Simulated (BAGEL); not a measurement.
# PF3 (phosphorus trifluoride): HF/6-31G(d) (density fitting with qzvpp-jkfit, spherical functions)

What is the vertical electron affinity of PF3 (phosphorus trifluoride) at HF/6-31G* (density fitting with qzvpp-jkfit, spherical functions)? 

Program for the calculation: BAGEL 1.2.2.

5 further runs of the same task are left out: 2 that didn't finish, 3 set aside as unsound or not needed.

**The experiment to reproduce.**

NIST CCCBDB quotes, for the gas: dipole moment 1.03 D.

How close the calculation comes is told below.

**1. The system as given**

PF3 has 4 atoms, charge 0, and is taken as a singlet. As SMILES, `FP(F)F`. The coordinates come from a PBE0-D4/def2-TZVP relaxation.

Bond lengths: F1–P2 1.572 Å, P2–F3 1.572 Å, P2–F4 1.572 Å. Angles: F1–P2–F3 97.6°, F1–P2–F4 97.6°, F3–P2–F4 97.6°.

**2. The energy at HF/6-31G(d) (density fitting with qzvpp-jkfit, spherical functions)**

File input.json:

```json
{ "bagel" : [

{
  "title" : "molecule",
  "basis" : "6-31gs.json",
  "df_basis" : "qzvpp-jkfit",
  "angstrom" : true,
  "geometry" : [
    { "atom" : "F", "xyz" : [       0.834400,      -0.663200,       0.874500 ] },
    { "atom" : "P", "xyz" : [      -0.297500,       0.314600,       0.392300 ] },
    { "atom" : "F", "xyz" : [      -1.061900,      -0.696500,      -0.536900 ] },
    { "atom" : "F", "xyz" : [       0.525000,       1.045200,      -0.730000 ] }
  ]
},

{
  "title" : "hf",
  "charge" : 0
},

{
  "title" : "print",
  "file" : "orbitals.molden",
  "orbitals" : true
}

]}
```

The basis set 6-31G* is read from a file made from the Basis Set Exchange's data (not shown).

On the command line:

```console
$ BAGEL_NUM_THREADS=1 BAGEL input.json > input.out
```

Log:

```text
* using 1 threads per process

  ===============================================================
  ===============================================================

  *** Geometry ***

  { "atom" : "F", "xyz" : [      1.576787,     -1.253266,      1.652565 ] },
  { "atom" : "P", "xyz" : [     -0.562194,      0.594508,      0.741340 ] },
  { "atom" : "F", "xyz" : [     -2.006700,     -1.316194,     -1.014594 ] },
  { "atom" : "F", "xyz" : [      0.992106,      1.975142,     -1.379500 ] },

  Number of auxiliary basis functions:      359

  Since a DF basis is specified, we compute 2- and 3-index integrals:
    o Being stored without compression. Storage requirement is 0.010 GB

  Number of basis functions:       60
  Number of electrons      :       42

    * METHOD: MOLECULE                             0.10

  *** RHF ***

  === Nuclear Repulsion ===
   190.7620925007

      * DIIS with orbital gradients will be used.

  === RHF iteration (6-31gs.json) ===
      0       -638.88408507          0.02884846           0.03
      1       -639.03214968          0.01904569           0.03
      2       -639.12216411          0.00113179           0.03
      3       -639.12324771          0.00023540           0.03
      4       -639.12330484          0.00005357           0.03
      5       -639.12330723          0.00000857           0.03
      6       -639.12330728          0.00000172           0.03
      7       -639.12330728          0.00000038           0.03
      8       -639.12330728          0.00000012           0.03
      9       -639.12330728          0.00000005           0.03
     10       -639.12330728          0.00000001           0.03
     11       -639.12330728          0.00000000           0.03
    * SCF iteration converged.

    * Permanent dipole moment:
           (    0.280073,    -0.296308,    -0.369548) a.u.

    * METHOD: HF                                   0.40

    * METHOD: PRINT                                0.01

  ===============================================================
```

Run time: 0.66 s. Hardware: 1 thread of Arm Neoverse V2, shared host.

**3. The doublet anion**

File calc.json:

```json
{ "bagel" : [

{
  "title" : "molecule",
  "basis" : "6-31gs.json",
  "df_basis" : "qzvpp-jkfit",
  "angstrom" : true,
  "geometry" : [
    { "atom" : "F", "xyz" : [       0.834400,      -0.663200,       0.874500 ] },
    { "atom" : "P", "xyz" : [      -0.297500,       0.314600,       0.392300 ] },
    { "atom" : "F", "xyz" : [      -1.061900,      -0.696500,      -0.536900 ] },
    { "atom" : "F", "xyz" : [       0.525000,       1.045200,      -0.730000 ] }
  ]
},

{ "title" : "uhf", "charge" : -1, "nopen" : 1 },

{ "title" : "print", "file" : "orbitals.molden", "orbitals" : true }

]}
```

The basis set 6-31G* is read from a file made from the Basis Set Exchange's data (not shown).

On the command line:

```console
$ BAGEL_NUM_THREADS=1 BAGEL calc.json > calc.out
```

Log:

```text
* using 1 threads per process

  ===============================================================
  ===============================================================

  *** Geometry ***

  { "atom" : "F", "xyz" : [      1.576787,     -1.253266,      1.652565 ] },
  { "atom" : "P", "xyz" : [     -0.562194,      0.594508,      0.741340 ] },
  { "atom" : "F", "xyz" : [     -2.006700,     -1.316194,     -1.014594 ] },
  { "atom" : "F", "xyz" : [      0.992106,      1.975142,     -1.379500 ] },

  Number of auxiliary basis functions:      359

  Since a DF basis is specified, we compute 2- and 3-index integrals:
    o Being stored without compression. Storage requirement is 0.010 GB

  Number of basis functions:       60
  Number of electrons      :       42

    * METHOD: MOLECULE                             0.10

  *** Open-shell HF ***

  === Nuclear Repulsion ===
   190.7620925007

      * DIIS with orbital gradients will be used.

  === UHF iteration (6-31gs.json) ===
      0       -638.75455489          0.05393623           0.06
      1       -638.91506190          0.03414612           0.06
      2       -638.96822378          0.01987255           0.06
      3       -638.99579288          0.00078931           0.06
      4       -638.99606475          0.00018476           0.06
      5       -638.99611915          0.00006432           0.06
      6       -638.99614559          0.00003428           0.06
      7       -638.99615839          0.00002856           0.06
      8       -638.99616752          0.00002732           0.06
      9       -638.99617354          0.00002737           0.06
     10       -638.99617461          0.00002740           0.06
     11       -638.99617523          0.00002741           0.06
     12       -638.99617531          0.00002741           0.06
     13       -638.99617527          0.00002743           0.06
     14       -638.99617471          0.00002758           0.06
     15       -638.99618409          0.00002685           0.06
     16       -638.99623091          0.00003033           0.06
     17       -638.99622777          0.00002790           0.06
     18       -638.99627145          0.00010679           0.06
     19       -638.99626472          0.00004239           0.06
     20       -638.99627318          0.00001173           0.06
     21       -638.99627937          0.00003307           0.06
     22       -638.99627738          0.00004102           0.06
     23       -638.99628034          0.00001099           0.06
     24       -638.99628048          0.00000142           0.06
     25       -638.99628052          0.00000089           0.06
     26       -638.99628054          0.00000052           0.06
     27       -638.99628055          0.00000035           0.06
     28       -638.99628056          0.00000022           0.06
     29       -638.99628056          0.00000008           0.06
     30       -638.99628056          0.00000005           0.06
     31       -638.99628056          0.00000003           0.07
     32       -638.99628056          0.00000003           0.07
     33       -638.99628056          0.00000002           0.07
     34       -638.99628056          0.00000002           0.06
     35       -638.99628056          0.00000002           0.06
     36       -638.99628056          0.00000001           0.06
     37       -638.99628056          0.00000001           0.06
    * SCF iteration converged.

    * S^2 (UHF) is 0.7668

    * Permanent dipole moment:
           (   -0.237546,     0.270074,     0.484844) a.u.

    * METHOD: UHF                                  2.36

    * METHOD: PRINT                                0.01

  ===============================================================
```

It took 2.6 s on 1 thread of Arm Neoverse V2, shared host.

**4. Outcome**

At HF/6-31G* (density fitting with qzvpp-jkfit, spherical functions):

```
                                         quantity          value
                        singlet PF3: total energy  -639.12331 Eh
                       singlet PF3: dipole moment         1.40 D
                         singlet PF3: HOMO energy      -12.52 eV
                         singlet PF3: LUMO energy        4.04 eV
                       singlet PF3: HOMO–LUMO gap       16.56 eV
                      doublet anion: total energy  -638.99628 Eh
                              doublet anion: ⟨S²⟩          0.767
vertical electron affinity (to the doublet anion)      -3.457 eV
```

**Reading.** The anion lies 3.46 eV (334 kJ/mol) above the neutral: the electron isn't bound at this level, and such a value depends on the basis. Without diffuse functions anions come out too high. Hartree–Fock misses the correlation that binds many anions. At HF/6-31G*: Experiment gives 1.03 D for the dipole moment (NIST CCCBDB), so the computed value is 0.37 D (36 %) too high.
